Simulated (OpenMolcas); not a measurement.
# CHCl2F (dichlorofluoromethane) at HF/ANO-R2 (sfX2C, RICD fitting)

What is the vertical electron affinity of CHCl2F (dichlorofluoromethane) at HF/ANO-R2 (sfX2C, RICD fitting)? 

The results are computed with OpenMolcas 26.06.

**Experimental background.**

NIST CCCBDB quotes, for the gas: dipole moment 1.29 D.

The runs below are set against these values where they give the same quantity.

### Step 1. The structure to begin with

The species is CHCl2F (5 atoms), meant as a singlet with charge 0. As SMILES, `FC(Cl)Cl`. The coordinates come from a PBE0-D4/def2-TZVP relaxation.

Bond lengths: F1–C2 1.340 Å, C2–Cl3 1.759 Å, C2–Cl4 1.759 Å, C2–H5 1.088 Å. Angles: F1–C2–Cl3 109.4°, F1–C2–Cl4 109.4°, Cl3–C2–Cl4 111.6°, F1–C2–H5 109.7°, Cl3–C2–H5 108.4°, Cl4–C2–H5 108.4°.

### Step 2. Energy and gradient at HF/ANO-R2 (sfX2C, RICD fitting)

job.input reads:

```
&GATEWAY
 Coord
 5
 bohr
 F     -1.11607225     0.25038871     2.32511902
 C      0.01209425     0.18783878     0.05801459
 Cl     2.75881117    -1.67580913     0.23980625
 Cl    -2.11724915    -0.99248416    -2.20549936
 H      0.55671332     2.09079298    -0.49605311
 Basis=ANO-R2
 Group=NoSym
 RICD
 RX2C

&SEWARD
 Expert

&SCF
 PrOrbitals=1 1

&ALASKA
```

The run is started by

```
$ export MOLCAS_MEM=1860
$ pymolcas job.input > job.log
```

The log of the run:

```text
--- Start Module: gateway ---
[...]
--- Stop Module: gateway /rc=_RC_ALL_IS_WELL_ ---
[...]
 ###    WARNING:  EXPERT option is ON!                                       ###
 ###############################################################################
               SEWARD will generate:
[...]
      Basis functions          158
[...]
--- Start Module: scf ---
[...]
       Convergence after  11 Iterations
[...]
::    Total SCF energy                              -1059.9069726098
[...]
      Total spin, S                                     0.0000000000
[...]
      Total electronic charge=   50.000000
      Total            charge=   -0.000000
[...]
      Dipole Moment (debye):
      Origin of the operator (angstrom)=    0.0101   -0.4370   -0.1265
                   X=  4.8575E-01               Y=  1.1630E+00               Z= -6.4361E-01           Total=  1.4152E+00
      Quadrupole Moment (debye*angstrom):
[...]
--- Stop Module: scf /rc=_RC_ALL_IS_WELL_ ---
[...]
--- Start Module: alaska ---
[...]
 *              Molecular gradients               *
 **************************************************
  Irreducible representation: a
 ------------------------------------------------------------------------------------------
                              X                       Y                       Z
 ------------------------------------------------------------------------------------------
  F1               -7.07975273148875E-03    6.78726071064339E-04    1.43091288803880E-02
  C2                2.00619572123850E-03   -7.26991772996666E-03   -6.03668814273739E-03
  CL3               2.89285619134816E-03   -1.72961459134768E-03   -1.03127340667619E-03
  CL4              -1.23014781550523E-03   -1.15747678428946E-03   -3.10017553617215E-03
  H5                3.41084863465602E-03    9.47828303450393E-03   -4.14099179469862E-03
 ------------------------------------------------------------------------------------------
--- Stop Module: alaska /rc=_RC_ALL_IS_WELL_ ---
[...]
```

Wall time 40 s (1 thread of Arm Neoverse V1, shared host); peak memory 0.51 GiB.

### Step 3. The doublet anion, same level

job.inp reads:

```
>>> EXPORT MOLCAS_PRINT=2

&GATEWAY
  Coord
  5
  bohr
  F     -1.11607225     0.25038871     2.32511902
  C      0.01209425     0.18783878     0.05801459
  Cl     2.75881117    -1.67580913     0.23980625
  Cl    -2.11724915    -0.99248416    -2.20549936
  H      0.55671332     2.09079298    -0.49605311
  Basis=ANO-R2
  Group=NoSym
  RICD
  RX2C

&SEWARD
  Expert

&SCF
  UHF
  Charge=-1
  Spin=2
  PrOrbitals=1 1

&ALASKA
```

The run is started by

```
$ export MOLCAS_MEM=1860
$ pymolcas job.inp > job.log
```

The log of the run:

```text
--- Start Module: gateway ---
[...]
--- Stop Module: gateway /rc=_RC_ALL_IS_WELL_ ---
[...]
 ###    WARNING:  EXPERT option is ON!                                       ###
 ###############################################################################
               SEWARD will generate:
[...]
      Basis functions          158
[...]
--- Start Module: scf ---
[...]
       Convergence after  19 Iterations
[...]
::    Total SCF energy                              -1059.8356509917
[...]
      Total spin, S                                     0.5005228645
[...]
      Total electronic charge=   51.000000
      Total            charge=   -1.000000
[...]
      Dipole Moment (debye):
      Origin of the operator (angstrom)=    0.0101   -0.4370   -0.1265
                   X= -1.4804E+00               Y= -8.5803E+00               Z=  5.5393E-01           Total=  8.7247E+00
      Center of Charge (angstrom)
[...]
--- Stop Module: scf /rc=_RC_ALL_IS_WELL_ ---
[...]
--- Start Module: alaska ---
[...]
 *              Molecular gradients               *
 **************************************************
  Irreducible representation: a
 ------------------------------------------------------------------------------------------
                              X                       Y                       Z
 ------------------------------------------------------------------------------------------
  F1               -4.56276071686545E-03    7.09788275569867E-03    1.10864740764605E-02
  C2                3.12510751767459E-03   -1.49540604504459E-02   -1.04201581400454E-02
  CL3              -1.84185170013862E-03    7.17457733404991E-03   -2.44772953120131E-03
  CL4               4.56642975228760E-03    6.27091001846303E-03    7.64827848037442E-04
  H5               -1.28692485283877E-03   -5.58930965773996E-03    1.01658574701868E-03
 ------------------------------------------------------------------------------------------
--- Stop Module: alaska /rc=_RC_ALL_IS_WELL_ ---
[...]
```

It took 67 s on 1 thread of Arm Neoverse V1, shared host; peak memory 0.51 GiB.

### Step 4. Results

At HF/ANO-R2 (sfX2C, RICD fitting):

```
                                         quantity           value
                     singlet CHCl2F: total energy  -1059.90697 Eh
                    singlet CHCl2F: dipole moment          1.42 D
                      singlet CHCl2F: HOMO energy       -12.49 eV
                      singlet CHCl2F: LUMO energy         2.16 eV
                    singlet CHCl2F: HOMO–LUMO gap        14.65 eV
         singlet CHCl2F: largest force on an atom      0.822 eV/Å
                      doublet anion: total energy  -1059.83565 Eh
doublet anion: HOMO energy (highest over α and β)         1.71 eV
 doublet anion: LUMO energy (lowest over α and β)         7.48 eV
                              doublet anion: ⟨S²⟩           0.751
          doublet anion: largest force on an atom      0.951 eV/Å
vertical electron affinity (to the doublet anion)       -1.941 eV
```

The anion lies 1.94 eV (187 kJ/mol) above the neutral: the electron isn't bound at this level, and such a value depends on the basis. Without diffuse functions anions come out too high. Hartree–Fock misses the correlation that binds many anions. The largest force (singlet CHCl2F) is 0.82 eV/Å: the shape isn't a stationary point for this species at this level. At HF/ANO-R2: Experiment gives 1.29 D for the dipole moment (NIST CCCBDB), so the computed value is 0.13 D (10 %) too high. The HOMO (doublet anion) lies at positive energy, 1.71 eV: the electron is unbound at this level or held by a compact basis; values depend on the basis.
